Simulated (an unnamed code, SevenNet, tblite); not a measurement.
**Bulk modulus B0 of zinc-blende BAs: levels of theory against measurement**

Reference value: 142 GPa (measured, temperature not stated, not corrected to a static lattice; as tabulated in PMC11618452 (zinc blende boron arsenide), quoting Tian et al.).

What do GFN1-xTB, SevenNet-0, LDA, BLYP, PBE, PBEsol, revPBE, RPBE, r²SCAN, B3LYP (VWN-RPA form), PBE0, Hartree–Fock give, and how far is each from the reference?


```tsv
level (code)	value (GPa)	cell (Å³/atom)	difference (%)
GFN1-xTB (tblite)	157	13.09	+10.6
SevenNet-0	129	13.96	-9.2
LDA (unnamed code)	147	13.25	+3.5
BLYP (unnamed code)	117	14.45	-17.6
PBE (unnamed code)	131	13.90	-7.7
PBEsol (unnamed code)	140	13.55	-1.4
revPBE (unnamed code)	126	14.11	-11.3
RPBE (unnamed code)	125	14.18	-12.0
r²SCAN (unnamed code)	141	13.68	-0.7
B3LYP (VWN-RPA form) (unnamed code)	132	14.02	-7.0
PBE0 (unnamed code)	147	13.57	+3.5
Hartree–Fock (unnamed code)	149	14.06	+4.9
```

The reference's temperature isn't stated, so close values are not ranked against it.

The reference isn't brought to a static lattice, while the calculations are for one, so the differences are not the levels' errors alone. A static lattice is as a rule stiffer than a warm one, by over a tenth in soft solids.  GFN1-xTB: the method was fitted mainly to molecules. GFN1-xTB: the run uses a supercell at the zone centre in place of a k mesh. Each level is taken at its own relaxed cell. Cutoffs and k meshes differ between the levels. The unnamed code's density-functional and Hartree–Fock values are scalar-relativistic unless marked +SOC, with PAW data made under PBE.

Machine-learned potentials (SevenNet-0) are trained on DFT data: a solid inside that data is no test of them.

Differences are worked out from the printed values.

The unnamed code is a program for electronic structure.
